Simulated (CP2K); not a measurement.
# H2O (water): DFTB2-UFF

What is the vertical electron affinity of H2O (water) at DFTB2-UFF? 

The results are computed with CP2K 2026.2.

4 further runs of the same task are left out: 4 set aside as unsound or not needed.

**What is known from experiment.**

The water molecule has been measured as vapour, isolated in solid neon, and enclosed singly in $\mathrm{C_{60}}$, where the cage alters its properties.

Infrared absorption of solid $\mathrm{H_2O@C_{60}}$ at 5 K puts the bending fundamental $\nu_2$ at $1569.2\ \mathrm{cm^{-1}}$ for ortho and $1571.0\ \mathrm{cm^{-1}}$ for para water, and the symmetric stretch $\nu_1$ at $3573.2$ and $3573.7\ \mathrm{cm^{-1}}$ respectively [2]. The antisymmetric stretch $\nu_3$, an average of two rovibrational lines, is $3659.6\ \mathrm{cm^{-1}}$ [2]. Combination bands lie at $5205.2$ ($\nu_2+\nu_3$), $6716.6$ ($2\nu_2+\nu_3$, 10 K) and $7065.8\ \mathrm{cm^{-1}}$ ($\nu_1+\nu_3$) [2]. The overtones $2\nu_2$, $3105.5\ \mathrm{cm^{-1}}$ at 10 K, and $2\nu_1$, $7027.0\ \mathrm{cm^{-1}}$, are estimates from para lines less their rotational energy [2]. Relative to free water, the cage lowers the bend and its overtone by 1.6% and the other frequencies by about 2.4% [2]. In solid neon at 6.5 K, a water band in the bending region appears at $1595.9\ \mathrm{cm^{-1}}$ [3]. Anharmonicity places the fundamentals of free water below its harmonic wavenumbers, by roughly $180\ \mathrm{cm^{-1}}$ for the stretches and $50\ \mathrm{cm^{-1}}$ for the bend, and the cage shift is additional.

The caged molecule also absorbs at $110\ \mathrm{cm^{-1}}$ through quantised motion of its centre of mass [2]. Fitted ground-state rotational constants, which absorb translation–rotation coupling, are $A=24.15\pm0.17$, $B=15.3\pm0.8$ and $C=8.48\pm0.07\ \mathrm{cm^{-1}}$ [2]. The dipole moment is $0.50\pm0.05$ D from infrared intensities, against $0.51\pm0.05$ D from earlier dielectric measurements [2]. Both are about a quarter of the free-molecule value, a reduction ascribed to the opposing dipole induced in the cage [2].

For $\mathrm{H_2{}^{17}O}$ vapour at 0.1–0.3 Pa, Lamb-dip spectroscopy gives $216698971.73\pm0.02$ MHz for the $1_{11}\leftarrow0_{00}$ line of the $(200)\leftarrow(000)$ overtone, with hyperfine structure removed [4]. This is a single rovibrational line, not the band origin. The $^{17}\mathrm{O}$ quadrupole coupling constants in the excited (200) state are $\chi_{aa}=-8.86\pm0.09$ and $\chi_{bb}=-1.86\pm0.14$ MHz, with $3\sigma$ uncertainties [4].

Electron impact gives an appearance energy of $12.6\pm0.5$ eV for $\mathrm{H_2O^+}$, measured on residual water from a copper carboxylate sample [5]. Emission from excited $\mathrm{H_2O^+}$ in high bending levels begins at $15.8\pm0.3$ eV, compared with an earlier $15.0\pm0.5$ eV [1]; these are not lowest ionisation energies.

Dissociation to $\mathrm{OH}(A\,^2\Sigma^+)$ has an emission threshold of $9.4\pm0.3$ eV, just above the thermochemical minimum, while an earlier measurement gave $9.0\pm0.3$ eV [1]. The two agree within their uncertainties. Balmer-$\alpha$ emission from the hydrogen fragment starts at $17.74\pm0.3$ eV, and emission from $\mathrm{OH^+}(A\,^3\Pi)$ at about $23.0\pm0.3$ eV [1]. The latter exceeds its thermochemical minimum by more than 1 eV, so it is better read as an onset of detectable emission than as a reaction energy.

Sources

[1] "Diagnostics of collisions between electrons and water molecules in near-ultraviolet and visible wavelengths" (2019, arXiv:1909.08878)
[2] "Infrared spectroscopy of endohedral water in C$_{60}$" (2021, arXiv:2102.06389)
[3] "Separate silicate and carbonaceous solids formed from mixed atomic and molecular species diffusing in neon ice" (2020, arXiv:2002.10728)
[4] "Hyperfine-Resolved Near-Infrared Spectra of H217O" (2021, doi:10.1021/acs.jpca.1c05681)
[5] "Electron interaction with copper(II) carboxylate compounds" (2018, doi:10.3762/bjnano.9.38)

The runs below aren't set against these values.

**1. The molecule**

H2O has 3 atoms, charge 0, and is taken as a singlet. SMILES: `O`. Geometry: relaxed at PBE0-D4/def2-TZVP.

Bond lengths: O1–H2 0.960 Å, O1–H3 0.960 Å. Angles: H2–O1–H3 105.1°.

**2. A single-point energy at DFTB2-UFF**

qs.inp

```
&GLOBAL
  PROJECT_NAME qs
  RUN_TYPE ENERGY
  PRINT_LEVEL MEDIUM
&END
&FORCE_EVAL
  METHOD QUICKSTEP
  &DFT
    CHARGE 0
    MULTIPLICITY 1
    &QS
      METHOD DFTB
      EPS_DEFAULT 1.0E-10
      &DFTB
        SELF_CONSISTENT T
        DISPERSION T
        &PARAMETER
          PARAM_FILE_PATH DFTB/scc
          PARAM_FILE_NAME scc_parameter
          UFF_FORCE_FIELD uff_table
        &END
      &END
    &END
    &POISSON
      PERIODIC NONE
      POISSON_SOLVER ANALYTIC
    &END
    &SCF
      SCF_GUESS ATOMIC
      EPS_SCF 1.0E-06
      MAX_SCF 100
      ADDED_MOS 4
      &DIAGONALIZATION
        ALGORITHM STANDARD
      &END
      &MIXING
        METHOD BROYDEN_MIXING
        ALPHA 0.2
        NBUFFER 8
      &END
      &SMEAR ON
        METHOD FERMI_DIRAC
        ELECTRONIC_TEMPERATURE [K] 300
      &END
    &END
    # extra output
    &PRINT
      &MOMENTS
        PERIODIC F
        REFERENCE COM
        MAX_MOMENT 1
      &END
      &MO ON
        ENERGIES T
        OCCUPATION_NUMBERS T
        NDIGITS 6
        &EACH
          QS_SCF 0
        &END
        ADD_LAST NUMERIC
      &END
      &HIRSHFELD OFF
      &END
    &END
  &END
  &SUBSYS
    # vacuum box
    &CELL
      ABC [angstrom] 8.8 9.3 8.5
      PERIODIC NONE
    &END
    &COORD
      UNIT bohr
      O     -0.5720201     0.3783232    -0.2656955
      H      0.8815572     1.0363258     0.5958306
      H     -0.3095371    -1.4146490    -0.3301352
    &END
    &TOPOLOGY
      &CENTER_COORDINATES
      &END
    &END
  &END
&END
```

On the command line:

```sh
OMP_NUM_THREADS=1 cp2k.psmp -i qs.inp -o qs.out
```

Output:

```text
CP2K| version string:                                       CP2K version 2026.2
[...]
 GLOBAL| Method name                                                        CP2K
[...]
 GLOBAL| Run type                                                         ENERGY
[...]
 *** WARNING in qs_environment.F:2210 :: More added MOs requested than     ***
 *** available. The full set of unoccupied MOs will be used. Use           ***
 *** 'ADDED_MOS -1' to always use all available MOs and to get rid of this ***
[...]
                             - Atoms:                                          3
[...]
                             - Spherical basis functions:                      6
[...]
 Number of electrons:                                                          8
[...]
     1 NoMix/Diag. 0.20E+00    0.0     0.64171976        -3.4822019710 -3.48E+00
[...]
    15 NoMix/Diag. 0.20E+00    0.0     0.00000098        -4.0682332161 -2.42E-12
  *** SCF run converged in    15 steps ***
[...]
  Fermi energy:                                                 0.37639055481701
[...]
 TB_DIPOLE| Moment [Debye]          1.19324616      -0.78922960       0.55424190
 TB_DIPOLE| Derivative [a.u.]       0.00000000       0.00000000       0.00000000
[...]
 ENERGY| Total FORCE_EVAL ( QS ) energy [hartree]             -4.068233216129715
[...]
```

It took 0.28 s on 1 thread of Arm Neoverse V1, shared host.

**3. The doublet anion**

job.inp

```
&FORCE_EVAL
  METHOD QS
  &DFT
    CHARGE -1
    MULTIPLICITY 2
    UKS T
    &QS
      METHOD DFTB
      EPS_DEFAULT 1.0E-10
      &DFTB
        SELF_CONSISTENT T
        DISPERSION T
        &PARAMETER
          PARAM_FILE_PATH DFTB/scc
          PARAM_FILE_NAME scc_parameter
          UFF_FORCE_FIELD uff_table
        &END PARAMETER
      &END DFTB
    &END QS
    &POISSON
      PERIODIC NONE
      POISSON_SOLVER ANALYTIC
    &END POISSON
    &SCF
      SCF_GUESS ATOMIC
      EPS_SCF 1.0E-06
      MAX_SCF 100
      ADDED_MOS 4
      &DIAGONALIZATION
        ALGORITHM STANDARD
      &END DIAGONALIZATION
      &MIXING
        METHOD BROYDEN_MIXING
        ALPHA 0.2
        NBUFFER 8
      &END MIXING
      &SMEAR ON
        METHOD FERMI_DIRAC
        ELECTRONIC_TEMPERATURE [K] 300
        FIXED_MAGNETIC_MOMENT 1.0
      &END SMEAR
    &END SCF
    &PRINT
      &MOMENTS
        PERIODIC F
        REFERENCE COM
        MAX_MOMENT 1
      &END MOMENTS
      &MO ON
        ENERGIES T
        OCCUPATION_NUMBERS T
        NDIGITS 6
        &EACH
          QS_SCF 0
        &END EACH
        ADD_LAST NUMERIC
      &END MO
      &HIRSHFELD OFF
      &END HIRSHFELD
    &END PRINT
  &END DFT
  &SUBSYS
    &CELL
      ABC 8.8 9.3 8.5
      PERIODIC NONE
    &END CELL
    &COORD
      UNIT bohr
      O     -0.5720201     0.3783232    -0.2656955
      H      0.8815572     1.0363258     0.5958306
      H     -0.3095371    -1.4146490    -0.3301352
    &END COORD
    &TOPOLOGY
      &CENTER_COORDINATES
      &END CENTER_COORDINATES
    &END TOPOLOGY
  &END SUBSYS
&END FORCE_EVAL

&GLOBAL
  PROJECT job
  RUN_TYPE ENERGY
  PRINT_LEVEL MEDIUM
&END GLOBAL
```

On the command line:

```sh
OMP_NUM_THREADS=1 cp2k.psmp -i job.inp > job.out 2>&1
```

Output:

```text
CP2K| version string:                                       CP2K version 2026.2
[...]
 GLOBAL| Method name                                                        CP2K
[...]
 GLOBAL| Run type                                                         ENERGY
[...]
 *** WARNING in qs_environment.F:2191 :: More ADDED_MOs requested for beta ***
 *** spin than available.                                                  ***
 *** WARNING in qs_environment.F:2210 :: More added MOs requested than     ***
 *** available. The full set of unoccupied MOs will be used. Use           ***
 *** 'ADDED_MOS -1' to always use all available MOs and to get rid of this ***
[...]
                             - Atoms:                                          3
[...]
                             - Spherical basis functions:                      6
[...]
 Number of electrons:                                                          5
[...]
     1 NoMix/Diag. 0.20E+00    0.0     1.27529886         8.5633734176  8.56E+00
[...]
    14 NoMix/Diag. 0.20E+00    0.0     0.00000032        -3.4504258046 -1.58E-12
  *** SCF run converged in    14 steps ***
[...]
  Fermi energy:                                                 0.87957178804968
[...]
 TB_DIPOLE| Moment [Debye]         -0.08428445       0.05465175      -0.03927468
 TB_DIPOLE| Derivative [a.u.]       0.00000000       0.00000000       0.00000000
[...]
 ENERGY| Total FORCE_EVAL ( QS ) energy [hartree]             -3.450425804648746
[...]
```

Run time: 0.28 s. Hardware: 1 thread of Arm Neoverse V1, shared host.

**4. What came out**

At DFTB2-UFF:

| quantity | value |
| --- | --- |
| singlet H2O: total energy | -4.06823 Eh |
| singlet H2O: dipole moment (from atomic charges alone) | 1.53 D |
| singlet H2O: HOMO energy | -6.73 eV |
| singlet H2O: LUMO energy | 11.16 eV |
| singlet H2O: HOMO–LUMO gap | 17.89 eV |
| singlet H2O: dispersion energy | 9.32 kJ/mol |
| doublet anion: total energy | -3.45043 Eh |
| doublet anion: HOMO energy (highest over α and β) | 22.50 eV |
| doublet anion: LUMO energy (lowest over α and β) | 22.50 eV |
| doublet anion: dispersion energy | 9.32 kJ/mol |
| vertical electron affinity (to the doublet anion) | -16.811 eV |

**Reading.** The anion lies 16.81 eV (388 kcal/mol) above the neutral: the electron isn't bound at this level. The dipole (singlet H2O) comes from point charges on the atoms alone, without atomic dipoles, so it is partial. The HOMO (doublet anion) lies at positive energy, 22.50 eV: the electron is unbound at this level or held by a compact basis; values depend on the basis.
